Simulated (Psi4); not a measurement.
# C4H6 (1-butyne) at HF/cc-pVDZ

What is the energy change on altering one bond length of C4H6 (1-butyne) at HF/cc-pVDZ? 

The results are computed with Psi4 1.11.

**The experiment to reproduce.**

From NIST CCCBDB, for the gas: dipole moment 0.78 D.

How close the calculation comes is told below.

### 1 The structure to begin with

C4H6 has 10 atoms, charge 0, and is taken as a singlet. SMILES: `C#CCC`. The coordinates come from a PBE0-D4/def2-TZVP relaxation.

Bond lengths: C1–C2 1.201 Å, C2–C3 1.453 Å, C3–C4 1.526 Å, C1–H5 1.064 Å, C3–H6 1.095 Å, C3–H7 1.095 Å, C4–H8 1.092 Å, C4–H9 1.091 Å, C4–H10 1.091 Å. Some angles: C1–C2–C3 178.8°, C2–C3–C4 112.8°, C2–C1–H5 179.7°, C2–C3–H6 108.8°, C2–C3–H7 108.8°, C4–C3–H6 110.0°, C4–C3–H7 110.0°, C3–C4–H8 110.4°, C3–C4–H9 110.8°, C3–C4–H10 110.8°.

### 2 Energy and forces at HF/cc-pVDZ

File run.py:

```python
import numpy as np
from ase.calculators.psi4 import Psi4
from ase import Atoms

atoms = Atoms(['C', 'C', 'C', 'C', 'H', 'H', 'H', 'H', 'H', 'H'], positions=[
    [-0.710750, 1.680210, -1.381330],
    [-0.058400, 0.889370, -0.756470],
    [0.705410, -0.079680, 0.011620],
    [-0.176980, -0.989860, 0.861700],
    [-1.283760, 2.383410, -1.937480],
    [1.308110, -0.680710, -0.677310],
    [1.415170, 0.455960, 0.650710],
    [0.435830, -1.700320, 1.420050],
    [-0.763300, -0.406590, 1.573470],
    [-0.871330, -1.551790, 0.235040],
])
calc = Psi4(atoms=atoms, method='hf', basis='cc-pVDZ', memory='1600MB', num_threads=1, charge=0, multiplicity=1, label='psi4-calc')
calc.psi4.set_options({'puream': True, 'e_convergence': 1e-09, 'd_convergence': 1e-08, 'scf_type': 'pk'})
atoms.calc = calc

forces = atoms.get_forces()
print(f'energy: {atoms.get_potential_energy():.6f} eV')
print('forces / eV A^-1')
print(np.round(forces, 5))
```

The run is started by

```sh
$ python run.py
```

psi4-calc.dat:

```text
[...]
  Running in c1 symmetry.
[...]
  Nuclear repulsion =  103.209979251937085
[...]
  Multiplicity = 1
[...]
  Nalpha       = 15
  Nbeta        = 15
[...]
    Number of basis functions: 86
[...]
   @RHF iter   1:  -154.81800741009658   -8.27024e-01   4.20019e-03 ADIIS/DIIS
[...]
   @RHF iter  12:  -154.91152112059902   -3.02975e-11   9.40197e-09 DIIS
[...]
    Orbital Energies [Eh]
    ---------------------
    Doubly Occupied:
       1A    -11.255495     2A    -11.233367     3A    -11.231265
       4A    -11.222895     5A     -1.081502     6A     -0.992941
       7A     -0.874339     8A     -0.712328     9A     -0.639539
      10A     -0.626524    11A     -0.551293    12A     -0.521931
      13A     -0.511475    14A     -0.380128    15A     -0.379182
[...]
  @RHF Final Energy:  -154.91152112059902
   => Energetics <=
    Nuclear Repulsion Energy =            103.2099792519370851
    One-Electron Energy =                -411.8145923310431726
    Two-Electron Energy =                 153.6930919585070967
    Total Energy =                       -154.9115211205990192
[...]
 Multipole Moments:
 ------------------------------------------------------------------------------------
     Multipole            Electronic (a.u.)      Nuclear  (a.u.)        Total (a.u.)
 ------------------------------------------------------------------------------------
 L = 1.  Multiply by 2.5417464519 to convert [e a0] to [Debye]
 Dipole X            :         -0.3850102            0.5010480            0.1160378
 Dipole Y            :          2.9205963           -3.1222669           -0.2016707
 Dipole Z            :         -2.4687949            2.6319592            0.1631643
 Magnitude           :                                                    0.2841803
[...]
  -Total Gradient:
     Atom            X                  Y                   Z
    ------   -----------------  -----------------  -----------------
       1       -0.009031516299     0.010417813831    -0.008203449568
       2        0.016245697148    -0.019843476528     0.015687877929
       3       -0.010837727955     0.007640234722    -0.005654464079
       4        0.001610511584     0.001597525754    -0.001488282143
       5       -0.000261849347     0.000311988459    -0.000248337248
       6        0.001084869994    -0.000944161397    -0.000873214559
       7        0.001241362517     0.000616160554     0.000961414109
       8       -0.000009700885    -0.000103418763     0.000079421492
       9       -0.000028395646     0.000095510669    -0.000199318139
      10       -0.000013251112     0.000211822698    -0.000061647793
[...]
```

On the terminal:

```text
energy: -4215.357201 eV
forces / eV A^-1
[[ 4.64420e-01 -5.35710e-01  4.21840e-01]
 [-8.35390e-01  1.02039e+00 -8.06700e-01]
 [ 5.57300e-01 -3.92880e-01  2.90760e-01]
 [-8.28200e-02 -8.21500e-02  7.65300e-02]
 [ 1.34600e-02 -1.60400e-02  1.27700e-02]
 [-5.57900e-02  4.85500e-02  4.49000e-02]
 [-6.38300e-02 -3.16800e-02 -4.94400e-02]
 [ 5.00000e-04  5.32000e-03 -4.08000e-03]
 [ 1.46000e-03 -4.91000e-03  1.02500e-02]
 [ 6.80000e-04 -1.08900e-02  3.17000e-03]]
```

It took 8.1 s on 1 thread of Intel Xeon Platinum 8488C (Sapphire Rapids), shared host; peak memory 0.32 GiB.

### 3 The distorted shape at the same level

File c4h6.dat:

```
memory 1.6 GB

molecule {
  0 1
  C     -1.201024     2.248608    -1.828034
  C     -0.548674     1.457768    -1.203174
  C      0.215136     0.488718    -0.435084
  C     -0.667254    -0.421462     0.414996
  H     -1.774034     2.951808    -2.384184
  H      0.817836    -0.112312    -1.124014
  H      0.924896     1.024358     0.204006
  H      0.435830    -1.700320     1.420050
  H     -1.253574     0.161808     1.126766
  H     -1.361604    -0.983392    -0.211664
  symmetry c1
  no_reorient
  no_com
}

set puream true
set e_convergence 1e-09
set d_convergence 1e-08
set scf_type pk

E, wfn = gradient('scf/cc-pVDZ', return_wfn=True)
oeprop(wfn, 'QUADRUPOLE', 'LOWDIN_CHARGES', 'MULLIKEN_CHARGES', title='SCF')
```

The run is started by

```sh
$ psi4 c4h6.dat c4h6.out -n 1
```

c4h6.out, shortened:

```text
[...]
  Running in c1 symmetry.
[...]
  Nuclear repulsion =  101.001368518188016
[...]
  Multiplicity = 1
[...]
  Nalpha       = 15
  Nbeta        = 15
[...]
    Number of basis functions: 86
[...]
   @RHF iter   1:  -154.63908800163486   -9.99303e-01   4.43711e-03 ADIIS/DIIS
[...]
   @RHF iter  13:  -154.77013209244325   -5.62750e-12   5.58428e-09 DIIS
[...]
  @RHF Final Energy:  -154.77013209244325
   => Energetics <=
    Nuclear Repulsion Energy =            101.0013685181880163
    One-Electron Energy =                -406.9274765100374225
    Two-Electron Energy =                 151.1559758994061440
    Total Energy =                       -154.7701320924432480
[...]
  -Total Gradient:
     Atom            X                  Y                   Z
    ------   -----------------  -----------------  -----------------
       1       -0.009001107987     0.010975059517    -0.008682894357
       2        0.021275656117    -0.016771392505     0.012653677617
       3       -0.026372305554     0.017306773730    -0.012673963918
       4       -0.021843421711     0.024019976913    -0.018777206627
       5       -0.000374366412     0.000046890448    -0.000012281095
       6        0.001885079421    -0.001534991803    -0.001673855423
       7        0.002156609848     0.001247989334     0.001588144469
       8        0.049445800908    -0.056620703860     0.044445360299
       9       -0.008711510035     0.009348060936    -0.009972480722
      10       -0.008460434595     0.011982337290    -0.006894500242
[...]
 Multipole Moments:
[...]
  Mulliken Charges: (a.u.)
   Center  Symbol    Alpha    Beta     Spin     Total
       1     C     3.16857  3.16857  0.00000 -0.33714
       2     C     2.93747  2.93747  0.00000  0.12506
       3     C     2.99199  2.99199  0.00000  0.01602
       4     C     3.03837  3.03837  0.00000 -0.07674
       5     H     0.47686  0.47686  0.00000  0.04627
       6     H     0.46035  0.46035  0.00000  0.07930
       7     H     0.46036  0.46036  0.00000  0.07929
       8     H     0.54617  0.54617  0.00000 -0.09233
       9     H     0.45993  0.45993  0.00000  0.08013
      10     H     0.45993  0.45993  0.00000  0.08014
[...]
```

Run time: 7.8 s. Hardware: 1 thread of Intel Xeon Platinum 8488C (Sapphire Rapids), shared host; peak memory 0.3 GiB.

### 4 Summary of results

Level: HF/cc-pVDZ.

| quantity | value |
| --- | --- |
| first shape: total energy | -154.91152 Eh |
| first shape: dipole moment | 0.72 D |
| first shape: HOMO energy | -10.32 eV |
| first shape: LUMO energy | 4.78 eV |
| first shape: HOMO–LUMO gap | 15.10 eV |
| first shape: largest force on an atom | 1.546 eV/Å |
| distorted shape: total energy | -154.77013 Eh |
| distorted shape: dipole moment | 1.15 D |
| distorted shape: HOMO energy | -10.11 eV |
| distorted shape: LUMO energy | 2.04 eV |
| distorted shape: HOMO–LUMO gap | 12.15 eV |
| distorted shape: largest force on an atom | 4.491 eV/Å |
| energy change with the C4–H8 bond stretched from 1.092 to 1.965 Å | 3.847 eV |

With the C4–H8 bond stretched from 1.092 to 1.965 Å the energy rises by 3.85 eV (89 kcal/mol). The first shape isn't relaxed at this level, so the change isn't measured from a minimum. A restricted reference can't describe the breaking bond well at this length. The largest force (first shape) is 1.55 eV/Å: the shape isn't a stationary point for this species at this level. The measured dipole moment is 0.78 D (NIST CCCBDB); the computed value is 0.06 D (7 %) too low. Mulliken charges (distorted shape) run from -0.34 on C1 to +0.13 on C2.
